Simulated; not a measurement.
# Rock-salt ScN, band gap

Reference value: 0.9 ± 0.1 eV (measured, temperature not stated, not corrected to a static lattice, indirect Γ-X, our sources range from 0.90 to 1.30; as tabulated in Qteish et al. (2006), arXiv:cond-mat/0611435).

```
level (code)                        value (eV)  cell (Å³/atom)
-----------------------------  ---------------  --------------
LDA                              0.00           11.40
PBE                              0.00           11.40
PBEsol                           0.00           11.40
revPBE                0.05 (indirect)           11.67
rVV10                 0.03 (indirect)           11.62
r²SCAN                     (withheld)           11.40
r²SCAN+rVV10               (withheld)           11.31
B3LYP (VWN-RPA form)  1.36 (indirect)           11.40
PBE0                  1.57 (indirect)           11.40
r²SCAN0                    (withheld)           11.40
r²SCANh               0.92 (indirect)           11.40
Hartree–Fock               (withheld)           11.40
```

Q: Fill in the missing entries.

A: 
- r²SCAN, value (eV): 0.33 (indirect)
- r²SCAN+rVV10, value (eV): 0.30 (indirect)
- r²SCAN0, value (eV): 1.86 (indirect)
- Hartree–Fock, value (eV): 7.97 (indirect)

Differences against the reference: LDA -0.90 eV, PBE -0.90 eV, PBEsol -0.90 eV, revPBE -0.85 eV, rVV10 -0.87 eV, r²SCAN -0.57 eV, r²SCAN+rVV10 -0.60 eV, B3LYP (VWN-RPA form) +0.46 eV, PBE0 +0.67 eV, r²SCAN0 +0.96 eV, r²SCANh +0.02 eV, Hartree–Fock +7.07 eV.

The levels aren't ranked against this reference (sources at odds).

Semilocal Kohn–Sham gaps run low as a rule, and all computed gaps are for a static lattice, while measured ones hold electron–phonon shifts unless said otherwise. A gap of zero means that the bands touch or overlap; how far they overlap is not shown.  Values are at the measured cell; revPBE at the level's own equilibrium cell; rVV10 at the level's own relaxed cell; r²SCAN+rVV10 at the level's own relaxed cell. Cutoffs and k meshes differ between the levels. The program's density-functional and Hartree–Fock values are scalar-relativistic unless marked +SOC, with PAW data made under PBE.

Differences are worked out from the printed values.
